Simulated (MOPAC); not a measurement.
# PM6-DH+ run of C3H9N (isopropylamine)

What is the adiabatic ionisation energy of C3H9N (isopropylamine) at PM6-DH+? 

The results are computed with MOPAC 23.2.5.

6 further runs of the same task are left out: 6 set aside as unsound or not needed.

**Measured values to compare with.**

From CRC Handbook of Chemistry and Physics, for the gas at 298.15 K: heat of formation -20 kcal/mol.

The results are compared with them further down.

## Step 1: Starting point

C3H9N has 13 atoms, charge 0, and is taken as a singlet. As SMILES, `CC(C)N`. All atoms were displaced at random from a relaxed shape. The run starts from this shape.

Bond lengths: C1–C2 1.509 Å, C2–C3 1.521 Å, C2–N4 1.467 Å, C1–H5 1.081 Å, C1–H6 1.097 Å, C1–H7 1.106 Å, C2–H8 1.099 Å, C3–H9 1.098 Å, C3–H10 1.092 Å, C3–H11 1.087 Å, N4–H12 1.017 Å, N4–H13 0.999 Å. Some angles: C1–C2–C3 112.2°, C1–C2–N4 108.4°, C3–C2–N4 108.0°, C1–C2–H8 109.4°, C3–C2–H8 108.0°, N4–C2–H8 111.0°, C2–C1–H5 112.3°, C2–C1–H6 111.6°, C2–C1–H7 109.8°, C2–C3–H9 109.6°.

## Step 2: A geometry optimisation at PM6-DH+

The input, run.mop:

```
PM6-DH+ CYCLES=300 DISP SINGLET PRECISE GNORM=0.01 GRADIENTS AUX(PRECISION=6) THREADS=1
optimise of C3H9N
CC(C)N
C     -0.813838     0.915872    -0.652213
C     -0.084511    -0.312945    -0.167431
C      1.391588    -0.043020     0.081919
N     -0.687628    -0.737947     1.100926
H     -1.862282     0.725927    -0.833439
H     -0.735885     1.741952     0.065917
H     -0.376576     1.258502    -1.608105
H     -0.161967    -1.105294    -0.924592
H      1.873570     0.265297    -0.854928
H      1.914606    -0.927984     0.449081
H      1.521607     0.740288     0.824688
H     -1.679399    -0.939420     1.002090
H     -0.249557    -1.558462     1.464495
```

On the command line:

```sh
mopac run.mop
```

run.out:

```text
MOPAC v23.2.5
PM6-DH+ CALCULATION RESULTS
[...]
 *  GNORM      - EXIT WHEN GRADIENT NORM DROPS BELOW 0.010
[...]
           Empirical Formula: C3 H9 N  =    13 atoms
      MOLECULAR POINT GROUP   :   Cs
[...]
 CYCLE:     1 TIME:   0.000 TIME LEFT:  2.00D  GRAD.:    52.069 HEAT: -14.24945
[...]
 CYCLE:    57 TIME:   0.008 TIME LEFT:  2.00D  GRAD.:     0.006 HEAT: -15.96608
[...]
     SCF FIELD WAS ACHIEVED
[...]
                              SUM =        -15.96608 KCAL/MOL = FINAL HEAT OF FORMATION
          TOTAL ENERGY            =       -669.91577 EV
          ELECTRONIC ENERGY       =      -2560.49838 EV
          CORE-CORE REPULSION     =       1890.58261 EV
          COSMO AREA              =        110.21 SQUARE ANGSTROMS
          COSMO VOLUME            =         96.32 CUBIC ANGSTROMS
          GRADIENT NORM           =          0.00609          =       0.00169 PER ATOM
          IONIZATION POTENTIAL    =          9.232463 EV
          HOMO LUMO ENERGIES (EV) =         -9.232  3.528
          NO. OF FILLED LEVELS    =         13
          MOLECULAR WEIGHT        =         59.1108         POINT GROUP:  Cs
[...]
              NET ATOMIC CHARGES AND DIPOLE CONTRIBUTIONS
  ATOM NO.   TYPE          CHARGE      No. of ELECS.   s-Pop       p-Pop
    1          C          -0.510609        4.5106     1.09042     3.42019
    2          C           0.148278        3.8517     1.07828     2.77344
    3          C          -0.510736        4.5107     1.09043     3.42030
    4          N          -0.568599        5.5686     1.60229     3.96630
    5          H           0.148851        0.8511     0.85115
    6          H           0.171773        0.8282     0.82823
    7          H           0.152490        0.8475     0.84751
    8          H           0.079772        0.9202     0.92023
    9          H           0.152565        0.8474     0.84744
   10          H           0.148820        0.8512     0.85118
   11          H           0.171791        0.8282     0.82821
   12          H           0.207793        0.7922     0.79221
[...]
 DIPOLE           X         Y         Z       TOTAL
 POINT-CHG.     0.199    -0.269    -0.937     0.994
 HYBRID        -0.221    -0.816    -0.397     0.934
 SUM           -0.023    -1.085    -1.333     1.719
[...]
 * JOB ENDED NORMALLY *
[...]
```

Run time: 0.2 s. Hardware: 1 thread of Arm Neoverse N1, shared host.

Step by step:

| step | energy from the first frame kept (eV) | largest force (eV/Å) |
| --- | --- | --- |
| 0 | 0.0000 | 1.4564 |
| 3 | -0.0608 | 0.5624 |
| 6 | -0.0681 | 0.3277 |
| 9 | -0.0719 | 0.1269 |
| 12 | -0.0727 | 0.0253 |
| 15 | -0.0729 | 0.0195 |
| 18 | -0.0732 | 0.0220 |
| 21 | -0.0737 | 0.0346 |
| 24 | -0.0741 | 0.0236 |
| 27 | -0.0743 | 0.0140 |
| 30 | -0.0744 | 0.0099 |
| 33 | -0.0744 | 0.0027 |
| 36 | -0.0744 | 0.0020 |
| 39 | -0.0744 | 0.0027 |
| 42 | -0.0744 | 0.0040 |
| 45 | -0.0744 | 0.0029 |
| 48 | -0.0744 | 0.0022 |
| 51 | -0.0744 | 0.0009 |
| 54 | -0.0744 | 0.0003 |
| 56 | -0.0744 | 0.0001 |

After the run. Bond lengths: C1–C2 1.534 Å, C2–C3 1.534 Å, C2–N4 1.500 Å, C1–H5 1.094 Å, C1–H6 1.099 Å, C1–H7 1.094 Å, C2–H8 1.124 Å, C3–H9 1.094 Å, C3–H10 1.094 Å, C3–H11 1.099 Å, N4–H12 1.014 Å, N4–H13 1.014 Å. Some angles: C1–C2–C3 111.4°, C1–C2–N4 108.5°, C3–C2–N4 108.5°, C1–C2–H8 108.5°, C3–C2–H8 108.5°, N4–C2–H8 111.4°, C2–C1–H5 111.9°, C2–C1–H6 110.8°, C2–C1–H7 111.4°, C2–C3–H9 111.4°.

## Step 3: The doublet cation: a geometry optimisation at PM6-DH+

The input, c3h9n.mop:

```
PM6-DH+ UHF CHARGE=1 DOUBLET CYCLES=300 GNORM=0.05 DISP AUX(PRECISION=6) THREADS=1
optimise of C3H9N

C     -0.813604 +1     0.923834 +1    -0.679081 +1
C     -0.084996 +1    -0.324876 +1    -0.165555 +1
C      1.406002 +1    -0.047279 +1     0.066208 +1
N     -0.701676 +1    -0.732175 +1     1.139915 +1
H     -1.862334 +1     0.717264 +1    -0.913616 +1
H     -0.802884 +1     1.721090 +1     0.077149 +1
H     -0.339399 +1     1.318368 +1    -1.582692 +1
H     -0.181485 +1    -1.136926 +1    -0.936297 +1
H      1.882580 +1     0.347803 +1    -0.835927 +1
H      1.948116 +1    -0.950070 +1     0.363819 +1
H      1.545864 +1     0.692212 +1     0.866968 +1
H     -1.688051 +1    -0.939151 +1     1.029243 +1
H     -0.254814 +1    -1.562897 +1     1.511722 +1
```

On the command line:

```sh
mopac c3h9n.mop
```

c3h9n.out:

```text
MOPAC v23.2.5
PM6-DH+ CALCULATION RESULTS
[...]
 *  GNORM      - EXIT WHEN GRADIENT NORM DROPS BELOW 0.050
[...]
           Empirical Formula: C3 H9 N  =    13 atoms
      MOLECULAR POINT GROUP   :   Cs
[...]
 CYCLE:     1 TIME:   0.016 TIME LEFT:  2.00D  GRAD.:   126.867 HEAT:  186.1591
[...]
 CYCLE:    41 TIME:   0.008 TIME LEFT:  2.00D  GRAD.:     0.048 HEAT:  169.2445
[...]
     SCF FIELD WAS ACHIEVED
[...]
                              SUM =        169.24452 KCAL/MOL = FINAL HEAT OF FORMATION
          TOTAL ENERGY            =       -661.88381 EV
          ELECTRONIC ENERGY       =      -2550.04012 EV
          CORE-CORE REPULSION     =       1888.15632 EV
          COSMO AREA              =        110.35 SQUARE ANGSTROMS
          COSMO VOLUME            =         95.90 CUBIC ANGSTROMS
          GRADIENT NORM           =          0.04839          =       0.01342 PER ATOM
          IONIZATION POTENTIAL    =         17.006096 EV
          ALPHA SOMO LUMO (EV)    =        -17.006 -4.488
          BETA  SOMO LUMO (EV)    =        -17.362 -7.271
          NO. OF ALPHA ELECTRONS  =         13
          NO. OF BETA  ELECTRONS  =         12
          MOLECULAR WEIGHT        =         59.1108         POINT GROUP:  Cs
[...]
              NET ATOMIC CHARGES AND DIPOLE CONTRIBUTIONS
  ATOM NO.   TYPE          CHARGE      No. of ELECS.   s-Pop       p-Pop
    1          C          -0.532983        4.5330     1.09274     3.44024
    2          C           0.056324        3.9437     1.10422     2.83946
    3          C          -0.532995        4.5330     1.09275     3.44025
    4          N           0.017604        4.9824     1.47229     3.51010
    5          H           0.190311        0.8097     0.80969
    6          H           0.198905        0.8011     0.80110
    7          H           0.218303        0.7817     0.78170
    8          H           0.217734        0.7823     0.78227
    9          H           0.218250        0.7818     0.78175
   10          H           0.190263        0.8097     0.80974
   11          H           0.198988        0.8010     0.80101
   12          H           0.279652        0.7203     0.72035
[...]
 DIPOLE           X         Y         Z       TOTAL
 POINT-CHG.    -1.533    -2.133     1.788     3.178
 HYBRID        -0.249    -0.218     0.459     0.566
 SUM           -1.783    -2.351     2.247     3.708
[...]
                    (S**2)  =    0.763379
[...]
 * JOB ENDED NORMALLY *
[...]
```

Run time: 0.18 s. Hardware: 1 thread of Arm Neoverse N1, shared host.

The path in brief:

| step | energy from the first frame kept (eV) | largest force (eV/Å) |
| --- | --- | --- |
| 0 | 0.0000 | 4.3035 |
| 2 | -0.4171 | 4.4484 |
| 4 | -0.6752 | 0.7857 |
| 6 | -0.7135 | 0.4138 |
| 8 | -0.7250 | 0.1454 |
| 10 | -0.7285 | 0.1108 |
| 12 | -0.7310 | 0.0826 |
| 14 | -0.7322 | 0.0388 |
| 16 | -0.7329 | 0.0414 |
| 18 | -0.7332 | 0.0189 |
| 20 | -0.7333 | 0.0168 |
| 22 | -0.7334 | 0.0097 |
| 24 | -0.7335 | 0.0076 |
| 26 | -0.7335 | 0.0043 |
| 28 | -0.7335 | 0.0026 |
| 30 | -0.7335 | 0.0036 |
| 32 | -0.7335 | 0.0024 |
| 34 | -0.7335 | 0.0016 |
| 36 | -0.7335 | 0.0019 |
| 38 | -0.7335 | 0.0016 |
| 40 | -0.7335 | 0.0009 |

After the run. Bond lengths: C1–C2 1.521 Å, C2–C3 1.521 Å, C2–N4 1.462 Å, C1–H5 1.100 Å, C1–H6 1.102 Å, C1–H7 1.109 Å, C2–H8 1.155 Å, C3–H9 1.109 Å, C3–H10 1.100 Å, C3–H11 1.102 Å, N4–H12 1.016 Å, N4–H13 1.016 Å. Some angles: C1–C2–C3 114.1°, C1–C2–N4 110.4°, C3–C2–N4 110.4°, C1–C2–H8 108.5°, C3–C2–H8 108.5°, N4–C2–H8 104.5°, C2–C1–H5 114.2°, C2–C1–H6 113.3°, C2–C1–H7 110.6°, C2–C3–H9 110.6°.

## Step 4: Summary of results

At PM6-DH+:

| quantity | value |
| --- | --- |
| run 1, PM6-DH+: total energy at the end | -24.61895 Eh |
| run 1, PM6-DH+: dipole moment | 1.72 D |
| run 1, PM6-DH+: HOMO energy | -9.23 eV |
| run 1, PM6-DH+: LUMO energy | 3.53 eV |
| run 1, PM6-DH+: HOMO–LUMO gap | 12.76 eV |
| run 1, PM6-DH+: dispersion energy | -2.05 kJ/mol |
| run 1, PM6-DH+: heat of formation | -16.0 kcal/mol |
| doublet cation: total energy at the end | -24.32378 Eh |
| doublet cation: HOMO energy (over α and β) | -17.01 eV |
| doublet cation: LUMO energy (over α and β) | -7.27 eV |
| doublet cation: dispersion energy | -2.09 kJ/mol |
| doublet cation: heat of formation | 169.2 kcal/mol |
| doublet cation: ⟨S²⟩ | 0.763 |
| adiabatic ionisation energy (to the doublet cation, no zero-point term) | 8.031 eV |

**Reading.** The adiabatic ionisation energy (to the doublet cation, no zero-point term) is 8.03 eV (775 kJ/mol). The optimisation (run 1, PM6-DH+) took 56 steps and changed the energy by -0.074 eV. The measured heat of formation at 298 K is -20.0 kcal/mol (CRC Handbook of Chemistry and Physics); the method is off by +4.0 kcal/mol. The optimisation (doublet cation) took 40 steps and changed the energy by -0.733 eV.
